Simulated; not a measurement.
# AlSiH (singlet): one geometry, many settings at distance Si1–Al2 = 3.629 Å

Aim: run AlSiH (singlet) at one geometry under a spread of methods and options, and see what each costs and gives.

Computed with an electronic-structure code, Gaussian basis. Level: the settings change from run to run.

34 further runs of the same task are left out: 2 for a known fault of the program, 29 that didn't finish, 3 set aside as unsound or not needed.

## (1) What is computed

The geometry derives from a PBE0/def2-TZVP stationary point (not a proven minimum). One bond is set to the value named and the two fragments are kept rigid.

3 atoms, charge 0, spin multiplicity 1.

Atoms are counted from 1 here; the program's logs count them from 0.

Bond lengths: Si1–H3 1.545 Å.

## (2) NEVPT4(SD)(8,5)/6-31G

in.yaml reads:

```yaml
crystal:
  periodic: [false, false, false]
  atoms:
    - {symbol: Si, position_ang: [0.000000, -0.080365, 1.750230]}
    - {symbol: Al, position_ang: [0.000000, 0.029835, -1.877096]}
    - {symbol: H, position_ang: [0.000000, 1.440658, 1.479119]}
basis:
  gaussian: {orbitals: 6-31G, fitting: {mean_field: def2-universal-jkfit}}
correlation: {method: fic_nevpt4_sd, electrons: all, active_space: {window: {electrons: 8, orbitals: 5}}}
scf: {lower_state_search: full}
```

Started as:

```
> dft run in.yaml --threads 1 --pin off --events-out ev --progress --plain --max-ram 2393MiB
```

Standard output:

```text
Functional definition: HF
  name "HF"
  cite "Fock, Z. Phys. 61, 126 (1930) doi:10.1007/BF01340294"
  parent pbe
  exchange = exact_x
  correlation = 0
274 factors; integrals over basis functions are off by at most 9.5e-2 eV
mean field evaluation 1: about -14455.0964 eV, gradient 7.2e0 eV
mean field evaluation 2: about -14455.6687 eV, gradient 3.3e0 eV
mean field evaluation 4: about -14455.7507 eV, gradient 2.3e-1 eV
mean field evaluation 8: about -14454.3141 eV, gradient 3.0e0 eV
mean field evaluation 16: about -14455.7462 eV, gradient 5.1e-1 eV
mean field -14455.75149660 eV, -531.2390690397 hartree, gradient 9.8e-7 eV, S^2 0.000000; 6 other end points of the search recorded, 0 dependent functions left out; unrestricted orbitals would lower it
reference -14455.75149660 eV, -531.2390690397 hartree; 14, 14 occupied and 14, 14 virtual orbitals, 274 factors
state -14456.53076276 eV, -531.2677065430 hartree
state -14456.53076276 eV, -531.2677065430 hartree; corrected -14458.59549470 eV, -531.3435840422 hartree
state -14456.10693252 eV, -531.2521310690 hartree
state -14456.10693252 eV, -531.2521310690 hartree; corrected -14458.44998630 eV, -531.3382367070 hartree
state -14456.53076276 eV, -531.2677065430 hartree; corrected -14458.59549470 eV, -531.3435840422 hartree
Total energy: -14458.59549470 eV, -531.3435840422 hartree
```

Run time: 0.99 s. Hardware: 1 thread of Arm Neoverse V2, shared host.

From the report: 25 determinants; active occupations 2.00, 2.00, 2.00, 1.81, 0.20.

## (3) HF/cc-pVDZ

in.yaml reads:

```yaml
crystal:
  periodic: [false, false, false]
  atoms:
    - {symbol: Si, position_ang: [0.000000, -0.080365, 1.750230]}
    - {symbol: Al, position_ang: [0.000000, 0.029835, -1.877096]}
    - {symbol: H, position_ang: [0.000000, 1.440658, 1.479119]}
basis:
  gaussian: {orbitals: cc-pVDZ}
magnetization: {spin_polarized: true, initial_magnetization: 0}
hamiltonian: {xc: hf}
output: {orbitals: {seedname: orbitals}}
```

Same command.

Standard output, cut to the lines that bear on the results:

```text
Functional definition: HF
  name "HF"
  cite "Fock, Z. Phys. 61, 126 (1930) doi:10.1007/BF01340294"
  parent pbe
[...]
411 factors; integrals over basis functions are off by at most 1.3e-3 eV
[...]
mean field -14457.85111581 eV, -531.3162286224 hartree, gradient 7.2e-6 eV, S^2 1.086447; 10 other end points of the search recorded, 0 dependent functions left out
reference -14457.85111581 eV, -531.3162286224 hartree; 14, 14 occupied and 27, 27 virtual orbitals, 411 factors
Total energy: -14457.85111581 eV, -531.3162286224 hartree
```

It took 1.7 s on 1 thread of Arm Neoverse V2, shared host.

From the report: ⟨S²⟩ of the determinant 1.086 (pure singlet: 0.00). The determinant is far from a pure spin state, so its energy mixes those of several spin states (harmless only where they are near-degenerate, as at dissociation).

## (4) CCSD on RHF/def2-SVP

in.yaml reads:

```yaml
crystal:
  periodic: [false, false, false]
  atoms:
    - {symbol: Si, position_ang: [0.000000, -0.080365, 1.750230]}
    - {symbol: Al, position_ang: [0.000000, 0.029835, -1.877096]}
    - {symbol: H, position_ang: [0.000000, 1.440658, 1.479119]}
basis:
  gaussian: {orbitals: def2-SVP}
magnetization: {spin_polarized: false}
correlation: {method: ccsd, electrons: valence, diis_vectors: 2}
```

Same command.

Standard output, cut to the lines that bear on the results:

```text
Functional definition: HF
  name "HF"
  cite "Fock, Z. Phys. 61, 126 (1930) doi:10.1007/BF01340294"
  parent pbe
[...]
377 factors; integrals over basis functions are off by at most 1.3e-3 eV
[...]
mean field -14452.35801942 eV, -531.1143610537 hartree, gradient 1.9e-6 eV, S^2 0.000000; 6 other end points of the search recorded, 0 dependent functions left out; unrestricted orbitals would lower it
determinant -14452.35801942 eV, -531.1143610537 hartree, with singles and doubles -14456.74085049 eV, -531.2754271247 hartree
determinant -14450.84183647 eV, -531.0586423580 hartree, with singles and doubles -14455.97639676 eV, -531.2473339684 hartree
10 core orbitals not correlated: weight in the atoms' cores, before any rotation towards them, 1.000 or more for the frozen orbitals, at most 0.000 for the correlated occupied ones
reference -14452.35801942 eV, -531.1143610537 hartree; 4, 4 occupied and 27, 27 virtual orbitals, 377 factors
second order -3.22240013 eV of doubles, -0.00000000 eV of singles
cycle   1  -4.38242485 eV  change    4.1e-4 eV  update   1.7e-3
[...]
cycle  15  -4.38199156 eV  change   -3.7e-6 eV  update   7.4e-6
Total energy: -14456.74001099 eV, -531.2753962735 hartree
```

It took 0.9 s on 1 thread of Arm Neoverse V2, shared host.

From the report: correlation -4.3820 eV; T1 0.025; largest double amplitude 0.26.

## (5) CCSDT(Q) on UHF/6-31G

in.yaml: that of step 4 with these lines changed.

```diff
@@ -7,4 +7,5 @@
 basis:
-  gaussian: {orbitals: def2-SVP}
-magnetization: {spin_polarized: false}
-correlation: {method: ccsd, electrons: valence, diis_vectors: 2}
+  gaussian: {orbitals: 6-31G}
+magnetization: {spin_polarized: true, initial_magnetization: 0}
+correlation: {method: ccsdt_q, electrons: outside_noble_gas}
+accuracy: high
```

Same command.

Standard output, cut to the lines that bear on the results:

```text
Functional definition: HF
  name "HF"
  cite "Fock, Z. Phys. 61, 126 (1930) doi:10.1007/BF01340294"
  parent pbe
[...]
578 factors; integrals over basis functions are off by at most 3.3e-9 eV
[...]
mean field -14456.29392189 eV, -531.2590028017 hartree, gradient 2.6e-8 eV, S^2 1.044389; 33 other end points of the search recorded, 0 dependent functions left out
determinant -14456.29392189 eV, -531.2590028017 hartree, with singles and doubles -14458.51428074 eV, -531.3405994843 hartree
determinant -14456.06883108 eV, -531.2507308669 hartree, with singles and doubles -14458.60924426 eV, -531.3440893293 hartree
determinant -14456.01490349 eV, -531.2487490645 hartree, with singles and doubles -14458.27562970 eV, -531.3318292202 hartree
determinant -14455.91052030 eV, -531.2449130528 hartree, with singles and doubles -14458.01607529 eV, -531.3222907716 hartree
[...]
determinant -14456.06883108 eV, -531.2507308669 hartree, with singles and doubles -14458.61981566 eV, -531.3444778210 hartree
determinant -14456.01490349 eV, -531.2487490645 hartree, with singles and doubles -14458.41888499 eV, -531.3370937549 hartree
determinant -14455.75136124 eV, -531.2390640653 hartree, with singles and doubles -14458.63107893 eV, -531.3448917384 hartree
10 core orbitals not correlated: weight in the atoms' cores, before any rotation towards them, 1.000 or more for the frozen orbitals, at most 0.000 for the correlated occupied ones
reference -14455.75136124 eV, -531.2390640653 hartree; 4, 4 occupied and 14, 14 virtual orbitals, 578 factors
second order -1.89288169 eV of doubles, -0.00000000 eV of singles
cycle   1  -2.45573187 eV  change   -5.6e-1 eV  update   1.1e-1
[...]
cycle  50  -2.94589855 eV  change   1.6e-10 eV  update  6.1e-10
perturbative correction -0.00761290 eV, -0.0002797688 hartree
Total energy: -14458.70487268 eV, -531.3476036089 hartree
```

Wall time 8.5 s (1 thread of Arm Neoverse V2, shared host).

From the report: ⟨S²⟩ of the determinant 0.000 (pure singlet: 0.00); correlation -2.9535 eV; T1 0.026; largest double amplitude 0.29.

## (6) CASSCF(4,3)/STO-3G

in.yaml reads:

```yaml
crystal:
  periodic: [false, false, false]
  atoms:
    - {symbol: Si, position_ang: [0.000000, -0.080365, 1.750230]}
    - {symbol: Al, position_ang: [0.000000, 0.029835, -1.877096]}
    - {symbol: H, position_ang: [0.000000, 1.440658, 1.479119]}
basis:
  gaussian: {orbitals: STO-3G}
correlation: {active_space: {window: {electrons: 4, orbitals: 3}}}
scf: {lower_state_search: light}
```

Same command.

Standard output:

```text
Functional definition: HF
  name "HF"
  cite "Fock, Z. Phys. 61, 126 (1930) doi:10.1007/BF01340294"
  parent pbe
  exchange = exact_x
  correlation = 0
195 factors; integrals over basis functions are off by at most 2.7e-5 eV
mean field evaluation 1: about -14280.8230 eV, gradient 1.0e1 eV
mean field evaluation 2: about -14280.8309 eV, gradient 1.0e1 eV
mean field evaluation 4: about -14282.4810 eV, gradient 1.0e0 eV
mean field evaluation 8: about -14282.4885 eV, gradient 9.4e-3 eV
mean field evaluation 16: about -14282.2018 eV, gradient 3.6e0 eV
mean field -14282.48852362 eV, -524.8717722245 hartree, gradient 4.7e-6 eV, S^2 0.000000; 2 other end points of the search recorded, 0 dependent functions left out
reference -14282.48852362 eV, -524.8717722245 hartree; 14, 14 occupied and 5, 5 virtual orbitals, 195 factors
state -14284.21681588 eV, -524.9352857937 hartree
Total energy: -14284.21681588 eV, -524.9352857937 hartree
```

Run time: 0.15 s. Hardware: 1 thread of Arm Neoverse V2, shared host.

From the report: 9 determinants; active occupations 2.00, 1.60, 0.40.

## (7) CCSD on UHF/6-31G

in.yaml: that of step 6 with these lines changed.

```diff
@@ -7,4 +7,5 @@
 basis:
-  gaussian: {orbitals: STO-3G}
-correlation: {active_space: {window: {electrons: 4, orbitals: 3}}}
-scf: {lower_state_search: light}
+  gaussian: {orbitals: 6-31G}
+magnetization: {spin_polarized: true, initial_magnetization: 0}
+correlation: {method: ccsd, electrons: outside_noble_gas}
+output: {forces: true}
```

Launched as before.

Standard output, cut to the lines that bear on the results:

```text
Functional definition: HF
  name "HF"
  cite "Fock, Z. Phys. 61, 126 (1930) doi:10.1007/BF01340294"
  parent pbe
[...]
310 factors; integrals over basis functions are off by at most 2.1e-4 eV
[...]
mean field -14456.29386536 eV, -531.2590007242 hartree, gradient 1.9e-6 eV, S^2 1.044390; 33 other end points of the search recorded, 0 dependent functions left out
determinant -14456.29386536 eV, -531.2590007242 hartree, with singles and doubles -14458.51422187 eV, -531.3405973208 hartree
determinant -14456.06877701 eV, -531.2507288799 hartree, with singles and doubles -14458.60920251 eV, -531.3440877949 hartree
determinant -14456.01483661 eV, -531.2487466067 hartree, with singles and doubles -14458.27556614 eV, -531.3318268844 hartree
determinant -14455.91045021 eV, -531.2449104771 hartree, with singles and doubles -14458.01600920 eV, -531.3222883427 hartree
[...]
determinant -14455.75133491 eV, -531.2390630978 hartree, with singles and doubles -14458.63104200 eV, -531.3448903812 hartree
10 core orbitals not correlated: weight in the atoms' cores, before any rotation towards them, 1.000 or more for the frozen orbitals, at most 0.000 for the correlated occupied ones
reference -14455.75133491 eV, -531.2390630978 hartree; 4, 4 occupied and 14, 14 virtual orbitals, 310 factors
second order -1.89282913 eV of doubles, -0.00000000 eV of singles
cycle   1  -2.87970525 eV  change    1.8e-6 eV  update   2.4e-6
[...]
cycle   4  -2.87970574 eV  change   -1.1e-6 eV  update   6.4e-7
[...]
Total energy: -14458.63104065 eV, -531.3448903317 hartree
Atom 0 at     0.000000    -0.080365     1.750230 Å, force    -0.000000    -0.573107    -0.703462 eV/Å
Atom 1 at     0.000000     0.029835    -1.877096 Å, force    -0.000000    -0.070854     0.699985 eV/Å
Atom 2 at     0.000000     1.440658     1.479119 Å, force    -0.000000     0.643961     0.003476 eV/Å
Dipole moment:    -0.000000     0.071016    -0.436203 e Å
```

It took 3.8 s on 1 thread of Arm Neoverse V2, shared host.

From the report: ⟨S²⟩ of the determinant 0.000 (pure singlet: 0.00); correlation -2.8797 eV; T1 0.025; largest double amplitude 0.27.

## (8) CCSD(T)/def2-mTZVP

in.yaml reads:

```yaml
crystal:
  periodic: [false, false, false]
  atoms:
    - {symbol: Si, position_ang: [0.000000, -0.080365, 1.750230]}
    - {symbol: Al, position_ang: [0.000000, 0.029835, -1.877096]}
    - {symbol: H, position_ang: [0.000000, 1.440658, 1.479119]}
basis:
  gaussian: {orbitals: def2-mTZVP}
magnetization: {spin_polarized: false}
hamiltonian: {xc: {name: r2SCAN}}
correlation: {method: ccsd_t, electrons: all, diis_vectors: 12}
```

The command is unchanged.

Standard output, cut to the lines that bear on the results:

```text
Functional definition: r2SCAN
  name "r2SCAN"
  cite "Furness, Kaplan, Ning, Perdew & Sun, J. Phys. Chem. Lett. 11, 8208 (2020) doi:10.1021/acs.jpclett.0c02405"
  cite "Furness, Kaplan, Ning, Perdew & Sun, J. Phys. Chem. Lett. 11, 9248 (2020) doi:10.1021/acs.jpclett.0c03077"
  parent r2scan
[...]
410 factors; integrals over basis functions are off by at most 7.5e-4 eV
[...]
mean field -14484.83085549 eV, -532.3077157684 hartree, gradient 5.1e-6 eV, S^2 0.000000; 8 other end points of the search recorded, 0 dependent functions left out; unrestricted orbitals would lower it
reference -14456.78049294 eV, -531.2768839577 hartree; 14, 14 occupied and 33, 33 virtual orbitals, 410 factors
second order -6.03959024 eV of doubles, -0.26043728 eV of singles
cycle   1  -6.73333144 eV  change   -4.4e-1 eV  update   9.4e-2
[...]
cycle  12  -7.13145878 eV  change   -4.3e-6 eV  update   2.6e-5
perturbative correction -0.22977680 eV, -0.0084441415 hartree
Total energy: -14464.14172852 eV, -531.5474043756 hartree
```

Wall time 6.5 s (1 thread of Arm Neoverse V2, shared host).

From the report: correlation -7.3612 eV; T1 0.007; largest double amplitude 0.25. The orbitals are Kohn-Sham ones, so correlation energy and T1 don't compare with those on Hartree-Fock orbitals.

## (9) BCCD(T) on UHF/def2-SVP

in.yaml reads:

```yaml
crystal:
  periodic: [false, false, false]
  atoms:
    - {symbol: Si, position_ang: [0.000000, -0.080365, 1.750230]}
    - {symbol: Al, position_ang: [0.000000, 0.029835, -1.877096]}
    - {symbol: H, position_ang: [0.000000, 1.440658, 1.479119]}
basis:
  gaussian: {orbitals: def2-SVP}
magnetization: {spin_polarized: true, initial_magnetization: 0}
correlation: {method: bccd_t, electrons: valence, diis_vectors: 12}
scf: {lower_state_search: full}
output: {forces: true}
```

The command is unchanged.

Standard output, cut to the lines that bear on the results:

```text
Functional definition: HF
  name "HF"
  cite "Fock, Z. Phys. 61, 126 (1930) doi:10.1007/BF01340294"
  parent pbe
[...]
377 factors; integrals over basis functions are off by at most 1.3e-3 eV
[...]
mean field -14452.97680835 eV, -531.1371011272 hartree, gradient 4.5e-6 eV, S^2 1.080212; 38 other end points of the search recorded, 0 dependent functions left out
determinant -14452.97680835 eV, -531.1371011272 hartree, with singles and doubles -14456.62890637 eV, -531.2713132541 hartree
determinant -14452.72732339 eV, -531.1279327240 hartree, with singles and doubles -14456.67269056 eV, -531.2729222933 hartree
determinant -14452.69018685 eV, -531.1265679816 hartree, with singles and doubles -14456.37228900 eV, -531.2618827397 hartree
determinant -14452.56982660 eV, -531.1221448239 hartree, with singles and doubles -14456.20448697 eV, -531.2557161287 hartree
[...]
10 core orbitals not correlated: weight in the atoms' cores, before any rotation towards them, 1.000 or more for the frozen orbitals, at most 0.000 for the correlated occupied ones
reference -14452.35801942 eV, -531.1143610537 hartree; 4, 4 occupied and 27, 27 virtual orbitals, 377 factors
second order -3.22240013 eV of doubles, -0.00000000 eV of singles
cycle   1  -4.37764181 eV  change    4.4e-3 eV  update   1.1e-2
[...]
cycle  14  -4.37427606 eV  change   -2.7e-7 eV  update   4.8e-7
perturbative correction -0.18454408 eV, -0.0067818698 hartree
[...]
Total energy: -14456.91683956 eV, -531.2818946038 hartree
Atom 0 at     0.000000    -0.080365     1.750230 Å, force    -0.000000     0.209490    -1.012288 eV/Å
Atom 1 at     0.000000     0.029835    -1.877096 Å, force     0.000000    -0.068955     0.887063 eV/Å
Atom 2 at     0.000000     1.440658     1.479119 Å, force     0.000000    -0.140534     0.125224 eV/Å
Dipole moment:     0.000000     0.018706    -0.346554 e Å
```

Wall time 12 s (1 thread of Arm Neoverse V2, shared host).

From the report: ⟨S²⟩ of the determinant 0.000 (pure singlet: 0.00); correlation -4.5588 eV; largest double amplitude 0.26.

## (10) BCCD(T) on UHF/def2-SVPD

in.yaml: that of step 9 with these lines changed.

```diff
@@ -7,5 +7,5 @@
 basis:
-  gaussian: {orbitals: def2-SVP}
+  gaussian: {orbitals: def2-SVPD}
 magnetization: {spin_polarized: true, initial_magnetization: 0}
-correlation: {method: bccd_t, electrons: valence, diis_vectors: 12}
+correlation: {method: bccd_t, electrons: outside_noble_gas}
 scf: {lower_state_search: full}
```

Launched as before.

Standard output, cut to the lines that bear on the results:

```text
Functional definition: HF
  name "HF"
  cite "Fock, Z. Phys. 61, 126 (1930) doi:10.1007/BF01340294"
  parent pbe
[...]
523 factors; integrals over basis functions are off by at most 9.5e-4 eV
[...]
mean field -14453.07502071 eV, -531.1407103651 hartree, gradient 2.7e-6 eV, S^2 1.095824; 39 other end points of the search recorded, 0 dependent functions left out
determinant -14453.07502071 eV, -531.1407103651 hartree, with singles and doubles -14457.02927741 eV, -531.2860266186 hartree
determinant -14452.80496556 eV, -531.1307860212 hartree, with singles and doubles -14457.06393233 eV, -531.2873001633 hartree
determinant -14452.79328835 eV, -531.1303568918 hartree, with singles and doubles -14456.76535739 eV, -531.2763277366 hartree
determinant -14452.65924908 eV, -531.1254310395 hartree, with singles and doubles -14456.57382085 eV, -531.2692888987 hartree
[...]
10 core orbitals not correlated: weight in the atoms' cores, before any rotation towards them, 1.000 or more for the frozen orbitals, at most 0.000 for the correlated occupied ones
reference -14452.43396227 eV, -531.1171519018 hartree; 4, 4 occupied and 42, 42 virtual orbitals, 523 factors
second order -3.48972101 eV of doubles, -0.00000000 eV of singles
cycle   1  -4.68578941 eV  change   -3.4e-3 eV  update   1.5e-2
[...]
cycle  22  -4.67534422 eV  change    5.4e-8 eV  update   7.6e-7
perturbative correction -0.21897850 eV, -0.0080473114 hartree
[...]
Total energy: -14457.32828498 eV, -531.2970149441 hartree
Atom 0 at     0.000000    -0.080365     1.750230 Å, force    -0.000000     0.151302    -1.021862 eV/Å
Atom 1 at     0.000000     0.029835    -1.877096 Å, force    -0.000000    -0.068768     0.909014 eV/Å
Atom 2 at     0.000000     1.440658     1.479119 Å, force     0.000000    -0.082534     0.112849 eV/Å
Dipole moment:     0.000000    -0.000006    -0.421159 e Å
```

It took 30 s on 1 thread of Arm Neoverse V2, shared host; peak memory 0.25 GiB.

From the report: ⟨S²⟩ of the determinant 0.053 (pure singlet: 0.00); correlation -4.8943 eV; largest double amplitude 0.17.

## (11) All runs side by side

Where basis and cores are those of an earlier FCI/6-31G run (-14458.7082 eV), and the state is the same kind, the miss against it is given.

| level | correlated | functions | energy (eV) | from FCI (meV) | time |
| --- | --- | --- | --- | --- | --- |
| NEVPT4(SD)(8,5)/6-31G | all | 28 | -14458.5955 |  | 0.99 s |
| HF/cc-pVDZ |  | 41 | -14457.8511 |  | 1.7 s |
| CCSD on RHF/def2-SVP | valence | 41 | -14456.7400 |  | 0.9 s |
| CCSDT(Q) on UHF/6-31G | outside noble gas | 28 | -14458.7049 | 3.3 | 8.5 s |
| CASSCF(4,3)/STO-3G |  | 19 | -14284.2168 |  | 0.15 s |
| CCSD on UHF/6-31G | outside noble gas | 28 | -14458.6310 | 77.2 | 3.8 s |
| CCSD(T)/def2-mTZVP (on r2SCAN orbitals) | all | 47 | -14464.1417 |  | 6.5 s |
| BCCD(T) on UHF/def2-SVP | valence | 41 | -14456.9168 |  | 12 s |
| BCCD(T) on UHF/def2-SVPD | outside noble gas | 56 | -14457.3283 |  | 30 s |

## (12) Outcome

| quantity | value |
| --- | --- |
| runs | 9 |
| quickest | CASSCF(4,3)/STO-3G, 0.15 s |
| slowest | BCCD(T) on UHF/def2-SVPD, 30 s |

What this shows: Total energies in different bases, with other cores or another treatment of relativity can't be set against each other. BCCD(T) on UHF/def2-SVPD took 200 times as long as CASSCF(4,3)/STO-3G; the jobs differ in more than the method. Among the correlated runs with a miss given, it spans +3 to +77 meV.
